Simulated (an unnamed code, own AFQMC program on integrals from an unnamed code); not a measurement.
**BC− (triplet): quantum Monte Carlo beside coupled cluster, aug-cc-pVDZ**

How near does AFQMC come to the top of the ladder for BC− (triplet)?

Method: aug-cc-pVDZ, frozen cores; program: unnamed code, Gaussian basis, and an in-house AFQMC program on its integrals; all values are calculated.

The runs, in order: PBE (unrestricted); r2SCAN (unrestricted); PBE0 (unrestricted); B3LYP (unrestricted); wB97M-V (unrestricted); B2PLYP (unrestricted); CCSD(T) on UHF; CCSDT(Q) on UHF; CCSD(T) on UHF; CCSD(T) on UHF; PBE (unrestricted); r2SCAN (unrestricted); PBE0 (unrestricted); B3LYP (unrestricted); wB97M-V (unrestricted); B2PLYP (unrestricted); Phaseless AFQMC, CISD trial on UHF.

7 further runs of the same task are left out: 7 that didn't finish.

**1. The geometry**

The geometry is a PBE0/def2-TZVP stationary point (not a proven minimum) of the parent state, kept for this charge and spin.

2 atoms, charge -1, spin multiplicity 3.

Atoms are counted from 1 here; the program's logs count them from 0.

Bond lengths: B1–C2 1.489 Å.

**2. PBE (unrestricted)**

in.yaml

```yaml
crystal:
  periodic: [false, false, false]
  atoms:
    - {symbol: B, position_ang: [0.000000, 0.000000, 0.000000]}
    - {symbol: C, position_ang: [0.000000, 0.000000, 1.488912]}
basis:
  gaussian: {orbitals: aug-cc-pVDZ}
total_charge: -1
magnetization: {spin_polarized: true, initial_magnetization: 2}
hamiltonian: {xc: {name: PBE}}
output: {orbitals: {seedname: orbitals}}
```

Command:

```console
$ dft run in.yaml --threads 1 --pin off --events-out ev --progress --plain --max-ram 5632MiB --backend cpu
```

Output:

```text
Functional definition: PBE
  name "PBE"
  cite "Perdew, Burke & Ernzerhof, Phys. Rev. Lett. 77, 3865 (1996) doi:10.1103/PhysRevLett.77.3865"
  parent pbe
  parameter kappa = 0.804
  parameter beta = 0.06672455060314922
  exchange = pbe_x(kappa = kappa, mu = beta*pi^2/3)
  correlation = pbe_c(beta = beta)
411 factors; their error is unknown
mean field evaluation 1: about -1704.7702 eV, gradient 5.8e0 eV
mean field evaluation 2: about -1702.7083 eV, gradient 1.8e1 eV
mean field evaluation 4: about -1705.0370 eV, gradient 8.3e-1 eV
mean field evaluation 8: about -1705.0283 eV, gradient 3.9e-2 eV
mean field evaluation 16: about -1705.0283 eV, gradient 1.5e-5 eV
mean field evaluation 32: about -1705.0283 eV, gradient 2.3e-3 eV
mean field -1705.02832733 eV, -62.6586353198 hartree, gradient 2.0e-5 eV, S^2 2.005162; 8 other end points of the search recorded, 0 dependent functions left out
reference -1705.02836115 eV, -62.6586365625 hartree; 7, 5 occupied and 39, 41 virtual orbitals, 411 factors
Total energy: -1705.02836115 eV, -62.6586365625 hartree
```

Wall time 1.2 s (1 thread of AMD EPYC 7R13 (Zen 3), shared host); peak memory 1.5 GiB.

From the report: ⟨S²⟩ of the determinant 2.005 (pure triplet: 2.00).

**3. r2SCAN (unrestricted)**

in.yaml, as its differences from that of step 2:

```diff
@@ -9,3 +9,2 @@
 magnetization: {spin_polarized: true, initial_magnetization: 2}
-hamiltonian: {xc: {name: PBE}}
-output: {orbitals: {seedname: orbitals}}
+hamiltonian: {xc: {name: r2SCAN}}
```

Launched as before.

Output, shortened:

```text
Functional definition: r2SCAN
  name "r2SCAN"
  cite "Furness, Kaplan, Ning, Perdew & Sun, J. Phys. Chem. Lett. 11, 8208 (2020) doi:10.1021/acs.jpclett.0c02405"
  cite "Furness, Kaplan, Ning, Perdew & Sun, J. Phys. Chem. Lett. 11, 9248 (2020) doi:10.1021/acs.jpclett.0c03077"
  parent r2scan
[...]
411 factors; their error is unknown
[...]
mean field -1706.37254167 eV, -62.7080342857 hartree, gradient 1.0e-5 eV, S^2 2.009387; 9 other end points of the search recorded, 0 dependent functions left out
reference -1706.37258076 eV, -62.7080357222 hartree; 7, 5 occupied and 39, 41 virtual orbitals, 411 factors
Total energy: -1706.37258076 eV, -62.7080357222 hartree
```

It took 3.4 s on 1 thread of AMD EPYC 7R13 (Zen 3), shared host; peak memory 1.5 GiB.

From the report: ⟨S²⟩ of the determinant 2.009 (pure triplet: 2.00).

**4. PBE0 (unrestricted)**

in.yaml, as its differences from that of step 3:

```diff
@@ -9,2 +9,3 @@
 magnetization: {spin_polarized: true, initial_magnetization: 2}
-hamiltonian: {xc: {name: r2SCAN}}
+hamiltonian: {xc: {name: PBE0}}
+output: {orbitals: {seedname: orbitals}}
```

The command is unchanged.

Output:

```text
Functional definition: PBE0
  name "PBE0"
  cite "Adamo & Barone, J. Chem. Phys. 110, 6158 (1999) doi:10.1063/1.478522"
  cite "Perdew, Burke & Ernzerhof, Phys. Rev. Lett. 77, 3865 (1996) doi:10.1103/PhysRevLett.77.3865"
  parent pbe
  parameter a = 0.25
  parameter kappa = 0.804
  parameter beta = 0.06672455060314922
  exchange = (1 - a)*pbe_x(kappa = kappa, mu = beta*pi^2/3) + a*exact_x
  correlation = pbe_c(beta = beta)
411 factors; their error is unknown
mean field evaluation 1: about -1704.7792 eV, gradient 4.4e0 eV
mean field evaluation 2: about -1704.3138 eV, gradient 1.0e1 eV
mean field evaluation 4: about -1704.9928 eV, gradient 3.7e-1 eV
mean field evaluation 8: about -1704.9977 eV, gradient 4.2e-2 eV
mean field evaluation 16: about -1704.9987 eV, gradient 1.6e-4 eV
mean field evaluation 32: about -1704.7611 eV, gradient 2.7e0 eV
mean field -1704.99873776 eV, -62.6575479230 hartree, gradient 7.3e-6 eV, S^2 2.007342; 5 other end points of the search recorded, 0 dependent functions left out
reference -1704.99876429 eV, -62.6575488981 hartree; 7, 5 occupied and 39, 41 virtual orbitals, 411 factors
Total energy: -1704.99876429 eV, -62.6575488981 hartree
```

Wall time 1.1 s (1 thread of AMD EPYC 7R13 (Zen 3), shared host); peak memory 1.5 GiB.

From the report: ⟨S²⟩ of the determinant 2.007 (pure triplet: 2.00).

**5. B3LYP (unrestricted)**

in.yaml, as its differences from that of step 4:

```diff
@@ -9,3 +9,2 @@
 magnetization: {spin_polarized: true, initial_magnetization: 2}
-hamiltonian: {xc: {name: PBE0}}
-output: {orbitals: {seedname: orbitals}}
+hamiltonian: {xc: {name: B3LYP}}
```

Same command.

Output, shortened:

```text
Functional definition: B3LYP
  name "B3LYP"
  cite "Stephens, Devlin, Chabalowski & Frisch, J. Phys. Chem. 98, 11623 (1994) doi:10.1021/j100096a001"
  cite "Becke, Phys. Rev. A 38, 3098 (1988) doi:10.1103/PhysRevA.38.3098"
  cite "Lee, Yang & Parr, Phys. Rev. B 37, 785 (1988) doi:10.1103/PhysRevB.37.785"
  cite "Vosko, Wilk & Nusair, Can. J. Phys. 58, 1200 (1980) doi:10.1139/p80-159"
[...]
411 factors; their error is unknown
[...]
mean field -1707.57906686 eV, -62.7523732686 hartree, gradient 7.7e-6 eV, S^2 2.008278; 7 other end points of the search recorded, 0 dependent functions left out
reference -1707.57923491 eV, -62.7523794443 hartree; 7, 5 occupied and 39, 41 virtual orbitals, 411 factors
Total energy: -1707.57923491 eV, -62.7523794443 hartree
```

Wall time 1.8 s (1 thread of AMD EPYC 7R13 (Zen 3), shared host); peak memory 1.5 GiB.

From the report: ⟨S²⟩ of the determinant 2.008 (pure triplet: 2.00).

**6. wB97M-V (unrestricted)**

in.yaml, as its differences from that of step 5:

```diff
@@ -9,2 +9,3 @@
 magnetization: {spin_polarized: true, initial_magnetization: 2}
-hamiltonian: {xc: {name: B3LYP}}
+hamiltonian: {xc: {name: wB97M-V}}
+output: {orbitals: {seedname: orbitals}}
```

Launched as before.

Output, shortened:

```text
Functional definition: wB97M-V
  name "wB97M-V"
  cite "Mardirossian & Head-Gordon, J. Chem. Phys. 144, 214110 (2016) doi:10.1063/1.4952647"
  cite "Becke, J. Chem. Phys. 107, 8554 (1997) doi:10.1063/1.475007"
  cite "Vydrov & Van Voorhis, J. Chem. Phys. 133, 244103 (2010) doi:10.1063/1.3521275"
  # Of w^i u^j: cxij and so on, Table III.
[...]
  gx(w, u) = 1 - cx + cx01*u + cx10*w
  gss(w, u) = css00 + css04*u^4 + css10*w + css20*w^2 + css43*w^4*u^3
  gos(w, u) = cos00 + cos10*w + (cos20 + cos21*u)*w^2 + (cos60 + cos61*u)*w^6
[...]
      + integral(e_c_pw_mod_opposite_spin*gos(b97_w_opposite, b97_u_opposite)) + vv10(b, c)
411 factors; their error is unknown
239 factors; integrals over basis functions are off by at most 6.8e-6 eV
[...]
mean field -1706.74265164 eV, -62.7216355761 hartree, gradient 7.6e-6 eV, S^2 2.010833; 4 other end points of the search recorded, 0 dependent functions left out
reference -1706.74268529 eV, -62.7216368125 hartree; 7, 5 occupied and 39, 41 virtual orbitals, 411 factors
Total energy: -1706.74268529 eV, -62.7216368125 hartree
```

Run time: 7.5 s. Hardware: 1 thread of AMD EPYC 7R13 (Zen 3), shared host; peak memory 1.5 GiB.

From the report: ⟨S²⟩ of the determinant 2.011 (pure triplet: 2.00).

**7. B2PLYP (unrestricted)**

in.yaml, as its differences from that of step 6:

```diff
@@ -9,3 +9,3 @@
 magnetization: {spin_polarized: true, initial_magnetization: 2}
-hamiltonian: {xc: {name: wB97M-V}}
-output: {orbitals: {seedname: orbitals}}
+hamiltonian: {xc: {name: B2PLYP}}
+correlation: {electrons: outside_noble_gas}
```

The command is unchanged.

Output, shortened:

```text
Functional definition: B2PLYP
  name "B2PLYP"
  cite "Grimme, J. Chem. Phys. 124, 034108 (2006) doi:10.1063/1.2148954"
  cite "Becke, Phys. Rev. A 38, 3098 (1988) doi:10.1103/PhysRevA.38.3098"
  cite "Lee, Yang & Parr, Phys. Rev. B 37, 785 (1988) doi:10.1103/PhysRevB.37.785"
[...]
470 factors; integrals over basis functions are off by at most 1.1e-3 eV
[...]
mean field -1703.83915476 eV, -62.6149340337 hartree, gradient 2.4e-6 eV, S^2 2.039038; 6 other end points of the search recorded, 0 dependent functions left out
2 core orbitals not correlated: weight in the atoms' cores, before any rotation towards them, 1.000 or more for the frozen orbitals, at most 0.000 for the correlated occupied ones
reference -1703.83925833 eV, -62.6149378398 hartree; 5, 3 occupied and 39, 41 virtual orbitals, 470 factors
second order -5.58939089 eV of doubles, -0.00000000 eV of singles
Total energy: -1705.34839387 eV, -62.6703975480 hartree
```

Run time: 1.9 s. Hardware: 1 thread of AMD EPYC 7R13 (Zen 3), shared host; peak memory 1.5 GiB.

From the report: ⟨S²⟩ of the determinant 2.039 (pure triplet: 2.00).

**8. CCSD(T) on UHF**

in.yaml, as its differences from that of step 7:

```diff
@@ -9,3 +9,2 @@
 magnetization: {spin_polarized: true, initial_magnetization: 2}
-hamiltonian: {xc: {name: B2PLYP}}
-correlation: {electrons: outside_noble_gas}
+correlation: {method: ccsd_t, electrons: outside_noble_gas, hamiltonian_folder: ham}
```

Command:

```console
$ dft run in.yaml --threads 1 --pin off --events-out ev --progress --plain --max-ram 16896MiB --backend cuda --devices 0, --max-vram 18GiB
```

Output, shortened:

```text
Functional definition: HF
  name "HF"
  cite "Fock, Z. Phys. 61, 126 (1930) doi:10.1007/BF01340294"
  parent pbe
[...]
470 factors; integrals over basis functions are off by at most 1.1e-3 eV
[...]
mean field -1696.97287621 eV, -62.3626029512 hartree, gradient 2.1e-6 eV, S^2 2.045375; 33 other end points of the search recorded, 0 dependent functions left out
determinant -1696.97287621 eV, -62.3626029512 hartree, with singles and doubles -1702.05149079 eV, -62.5492385947 hartree
determinant -1696.97127308 eV, -62.3625440372 hartree, with singles and doubles -1702.04621623 eV, -62.5490447581 hartree
determinant -1696.50282533 eV, -62.3453288999 hartree, with singles and doubles -1702.08284558 eV, -62.5503908619 hartree
determinant -1696.44323258 eV, -62.3431389070 hartree, with singles and doubles -1702.13046300 eV, -62.5521407697 hartree
[...]
determinant -1696.50282533 eV, -62.3453288999 hartree, with singles and doubles -1702.12076644 eV, -62.5517844276 hartree
determinant -1696.44323258 eV, -62.3431389070 hartree, with singles and doubles -1702.16082250 eV, -62.5532564608 hartree
determinant -1696.41541848 eV, -62.3421167573 hartree, with singles and doubles -1702.15878961 eV, -62.5531817535 hartree
determinant -1696.34655936 eV, -62.3395862313 hartree, with singles and doubles -1702.17842696 eV, -62.5539034128 hartree
2 core orbitals not correlated: weight in the atoms' cores, before any rotation towards them, 1.000 or more for the frozen orbitals, at most 0.000 for the correlated occupied ones
reference -1696.34655936 eV, -62.3395862313 hartree; 5, 3 occupied and 39, 41 virtual orbitals, 470 factors
second order -5.20194709 eV of doubles, -0.00000000 eV of singles
cycle   1  -5.83186765 eV  change   -4.5e-8 eV  update   3.0e-6
perturbative correction -0.40193538 eV, -0.0147708527 hartree
Total energy: -1702.58036238 eV, -62.5686742671 hartree
```

Run time: 66 s. Hardware: 1 × NVIDIA H100 80GB HBM3 with 1 thread of AMD EPYC 7R13 (Zen 3), shared host; peak host memory 1.5 GiB.

From the report: ⟨S²⟩ of the determinant 2.067 (pure triplet: 2.00); correlation -6.2338 eV; T1 0.047; largest double amplitude 0.09.

This run also writes the integrals to the folder ham.

**9. CCSDT(Q) on UHF**

in.yaml, as its differences from that of step 8:

```diff
@@ -9,2 +9,2 @@
 magnetization: {spin_polarized: true, initial_magnetization: 2}
-correlation: {method: ccsd_t, electrons: outside_noble_gas, hamiltonian_folder: ham}
+correlation: {method: ccsdt_q, electrons: outside_noble_gas}
```

The command is unchanged.

Output, shortened:

```text
Functional definition: HF
  name "HF"
  cite "Fock, Z. Phys. 61, 126 (1930) doi:10.1007/BF01340294"
  parent pbe
[...]
745 factors; integrals over basis functions are off by at most 1.2e-7 eV
[...]
mean field -1696.97288053 eV, -62.3626031098 hartree, gradient 1.9e-6 eV, S^2 2.045375; 31 other end points of the search recorded, 0 dependent functions left out
determinant -1696.97288053 eV, -62.3626031098 hartree, with singles and doubles -1702.05149227 eV, -62.5492386488 hartree
determinant -1696.97127736 eV, -62.3625441944 hartree, with singles and doubles -1702.04621729 eV, -62.5490447971 hartree
determinant -1696.50283089 eV, -62.3453291044 hartree, with singles and doubles -1702.08284624 eV, -62.5503908862 hartree
determinant -1696.44323708 eV, -62.3431390723 hartree, with singles and doubles -1702.13046346 eV, -62.5521407866 hartree
[...]
determinant -1696.50283089 eV, -62.3453291044 hartree, with singles and doubles -1702.12076675 eV, -62.5517844391 hartree
determinant -1696.44323708 eV, -62.3431390723 hartree, with singles and doubles -1702.16082242 eV, -62.5532564578 hartree
determinant -1696.41542442 eV, -62.3421169758 hartree, with singles and doubles -1702.15879059 eV, -62.5531817896 hartree
determinant -1696.34656530 eV, -62.3395864497 hartree, with singles and doubles -1702.17842836 eV, -62.5539034641 hartree
2 core orbitals not correlated: weight in the atoms' cores, before any rotation towards them, 1.000 or more for the frozen orbitals, at most 0.000 for the correlated occupied ones
reference -1696.34656530 eV, -62.3395864497 hartree; 5, 3 occupied and 39, 41 virtual orbitals, 745 factors
second order -5.20194535 eV of doubles, -0.00000000 eV of singles
cycle   1  -5.41898388 eV  change   -2.2e-1 eV  update   1.2e-1
[...]
cycle  23  -6.27238438 eV  change   -4.9e-7 eV  update   7.7e-7
perturbative correction -0.04820681 eV, -0.0017715676 hartree
Total energy: -1702.66715649 eV, -62.5718638917 hartree
```

It took 82 s on 1 × NVIDIA H100 80GB HBM3 with 1 thread of AMD EPYC 7R13 (Zen 3), shared host; peak host memory 1.5 GiB.

From the report: ⟨S²⟩ of the determinant 2.067 (pure triplet: 2.00); correlation -6.3206 eV; T1 0.049; largest double amplitude 0.10.

**10. CCSD(T) on UHF**

in.yaml

```yaml
crystal:
  periodic: [false, false, false]
  atoms:
    - {symbol: B, position_ang: [0.000000, 0.000000, 0.000000]}
    - {symbol: C, position_ang: [0.000000, 0.000000, 1.488912]}
basis:
  gaussian: {orbitals: "def2-TZVPPD.json"}
total_charge: -1
magnetization: {spin_polarized: true, initial_magnetization: 2}
correlation: {method: ccsd_t, electrons: outside_noble_gas}
```

Same command.

Output, shortened:

```text
Functional definition: HF
  name "HF"
  cite "Fock, Z. Phys. 61, 126 (1930) doi:10.1007/BF01340294"
  parent pbe
[...]
458 factors; integrals over basis functions are off by at most 9.4e-4 eV
[...]
mean field -1697.21472451 eV, -62.3714907123 hartree, gradient 2.2e-6 eV, S^2 2.051537; 27 other end points of the search recorded, 0 dependent functions left out
determinant -1697.21472451 eV, -62.3714907123 hartree, with singles and doubles -1703.08454402 eV, -62.5872026007 hartree
determinant -1697.21236449 eV, -62.3714039833 hartree, with singles and doubles -1703.08222452 eV, -62.5871173604 hartree
determinant -1696.73130627 eV, -62.3537254197 hartree, with singles and doubles -1703.01140311 eV, -62.5845147215 hartree
determinant -1696.68756403 eV, -62.3521179220 hartree, with singles and doubles -1703.07464919 eV, -62.5868389724 hartree
[...]
determinant -1696.73130627 eV, -62.3537254197 hartree, with singles and doubles -1703.02939185 eV, -62.5851757957 hartree
determinant -1696.68756403 eV, -62.3521179220 hartree, with singles and doubles -1703.06599486 eV, -62.5865209315 hartree
determinant -1696.63482417 eV, -62.3501797677 hartree, with singles and doubles -1703.07197709 eV, -62.5867407743 hartree
determinant -1696.56612087 eV, -62.3476549682 hartree, with singles and doubles -1703.09025163 eV, -62.5874123515 hartree
2 core orbitals not correlated: weight in the atoms' cores, before any rotation towards them, 1.000 or more for the frozen orbitals, at most 0.000 for the correlated occupied ones
reference -1696.56612087 eV, -62.3476549682 hartree; 5, 3 occupied and 67, 69 virtual orbitals, 458 factors
second order -6.02631378 eV of doubles, -0.00000000 eV of singles
cycle   1  -6.52412862 eV  change    2.1e-6 eV  update   2.4e-6
perturbative correction -0.49058370 eV, -0.0180286184 hartree
Total energy: -1703.58083319 eV, -62.6054408913 hartree
```

Run time: 62 s. Hardware: 1 × NVIDIA H100 80GB HBM3 with 1 thread of AMD EPYC 7R13 (Zen 3), shared host; peak host memory 1.5 GiB.

From the report: ⟨S²⟩ of the determinant 2.046 (pure triplet: 2.00); correlation -7.0147 eV; T1 0.043; largest double amplitude 0.05.

**11. CCSD(T) on UHF**

in.yaml, as its differences from that of step 10:

```diff
@@ -6,3 +6,3 @@
 basis:
-  gaussian: {orbitals: "def2-TZVPPD.json"}
+  gaussian: {orbitals: "def2-QZVPPD.json"}
 total_charge: -1
```

Launched as before.

Output, shortened:

```text
Functional definition: HF
  name "HF"
  cite "Fock, Z. Phys. 61, 126 (1930) doi:10.1007/BF01340294"
  parent pbe
[...]
751 factors; integrals over basis functions are off by at most 1.2e-3 eV
[...]
mean field -1697.27685404 eV, -62.3737739303 hartree, gradient 2.3e-6 eV, S^2 2.056365; 28 other end points of the search recorded, 0 dependent functions left out
determinant -1697.27685404 eV, -62.3737739303 hartree, with singles and doubles -1703.48593015 eV, -62.6019532689 hartree
determinant -1697.27377675 eV, -62.3736608420 hartree, with singles and doubles -1703.48398628 eV, -62.6018818330 hartree
determinant -1696.80922153 eV, -62.3565887526 hartree, with singles and doubles -1703.42249301 eV, -62.5996219971 hartree
determinant -1696.76438582 eV, -62.3549410706 hartree, with singles and doubles -1703.46244703 eV, -62.6010902802 hartree
[...]
determinant -1696.80922153 eV, -62.3565887526 hartree, with singles and doubles -1703.35753432 eV, -62.5972348090 hartree
determinant -1696.76438582 eV, -62.3549410706 hartree, with singles and doubles -1703.38881686 eV, -62.5983844212 hartree
determinant -1696.71485648 eV, -62.3531209010 hartree, with singles and doubles -1703.39925144 eV, -62.5987678849 hartree
determinant -1696.64724498 eV, -62.3506362241 hartree, with singles and doubles -1703.41681630 eV, -62.5994133816 hartree
2 core orbitals not correlated: weight in the atoms' cores, before any rotation towards them, 1.000 or more for the frozen orbitals, at most 0.000 for the correlated occupied ones
reference -1696.64724498 eV, -62.3506362241 hartree; 5, 3 occupied and 119, 121 virtual orbitals, 751 factors
second order -6.35788101 eV of doubles, -0.00000000 eV of singles
cycle   1  -6.76956857 eV  change    2.8e-6 eV  update   2.9e-6
perturbative correction -0.52140728 eV, -0.0191613643 hartree
Total energy: -1703.93822083 eV, -62.6185746446 hartree
```

Run time: 91 s. Hardware: 1 × NVIDIA H100 80GB HBM3 with 1 thread of AMD EPYC 7R13 (Zen 3), shared host; peak host memory 1.5 GiB.

From the report: ⟨S²⟩ of the determinant 2.052 (pure triplet: 2.00); correlation -7.2910 eV; T1 0.043; largest double amplitude 0.05.

**12. PBE (unrestricted)**

in.yaml

```yaml
crystal:
  periodic: [false, false, false]
  atoms:
    - {symbol: B, position_ang: [0.000000, 0.000000, 0.000000]}
    - {symbol: C, position_ang: [0.000000, 0.000000, 1.488912]}
basis:
  gaussian: {orbitals: def2-TZVPD}
total_charge: -1
magnetization: {spin_polarized: true, initial_magnetization: 2}
hamiltonian: {xc: {name: PBE}}
output: {orbitals: {seedname: orbitals}}
```

Command:

```console
$ dft run in.yaml --threads 1 --pin off --events-out ev --progress --plain --max-ram 5632MiB --backend cpu
```

Output:

```text
Functional definition: PBE
  name "PBE"
  cite "Perdew, Burke & Ernzerhof, Phys. Rev. Lett. 77, 3865 (1996) doi:10.1103/PhysRevLett.77.3865"
  parent pbe
  parameter kappa = 0.804
  parameter beta = 0.06672455060314922
  exchange = pbe_x(kappa = kappa, mu = beta*pi^2/3)
  correlation = pbe_c(beta = beta)
339 factors; their error is unknown
mean field evaluation 1: about -1704.9687 eV, gradient 6.8e0 eV
mean field evaluation 2: about -1701.1971 eV, gradient 2.4e1 eV
mean field evaluation 4: about -1705.2609 eV, gradient 1.1e0 eV
mean field evaluation 8: about -1705.2686 eV, gradient 4.2e-2 eV
mean field evaluation 16: about -1705.2686 eV, gradient 7.1e-5 eV
mean field evaluation 32: about -1704.8764 eV, gradient 2.4e-6 eV
mean field evaluation 64: about -1705.0974 eV, gradient 2.2e0 eV
mean field -1705.26860426 eV, -62.6674653339 hartree, gradient 3.8e-6 eV, S^2 2.004804; 8 other end points of the search recorded, 0 dependent functions left out
reference -1705.26863939 eV, -62.6674666248 hartree; 7, 5 occupied and 67, 69 virtual orbitals, 339 factors
Total energy: -1705.26863939 eV, -62.6674666248 hartree
```

It took 1.9 s on 1 thread of AMD EPYC 7R13 (Zen 3), shared host; peak memory 1.5 GiB.

From the report: ⟨S²⟩ of the determinant 2.005 (pure triplet: 2.00).

**13. r2SCAN (unrestricted)**

in.yaml, as its differences from that of step 12:

```diff
@@ -9,3 +9,2 @@
 magnetization: {spin_polarized: true, initial_magnetization: 2}
-hamiltonian: {xc: {name: PBE}}
-output: {orbitals: {seedname: orbitals}}
+hamiltonian: {xc: {name: r2SCAN}}
```

The command is unchanged.

Output, shortened:

```text
Functional definition: r2SCAN
  name "r2SCAN"
  cite "Furness, Kaplan, Ning, Perdew & Sun, J. Phys. Chem. Lett. 11, 8208 (2020) doi:10.1021/acs.jpclett.0c02405"
  cite "Furness, Kaplan, Ning, Perdew & Sun, J. Phys. Chem. Lett. 11, 9248 (2020) doi:10.1021/acs.jpclett.0c03077"
  parent r2scan
[...]
339 factors; their error is unknown
[...]
mean field -1706.61125370 eV, -62.7168067909 hartree, gradient 3.7e-6 eV, S^2 2.008875; 9 other end points of the search recorded, 0 dependent functions left out
reference -1706.61127287 eV, -62.7168074953 hartree; 7, 5 occupied and 67, 69 virtual orbitals, 339 factors
Total energy: -1706.61127287 eV, -62.7168074953 hartree
```

It took 4.9 s on 1 thread of AMD EPYC 7R13 (Zen 3), shared host; peak memory 1.5 GiB.

From the report: ⟨S²⟩ of the determinant 2.009 (pure triplet: 2.00).

[end of part 1 of 2]
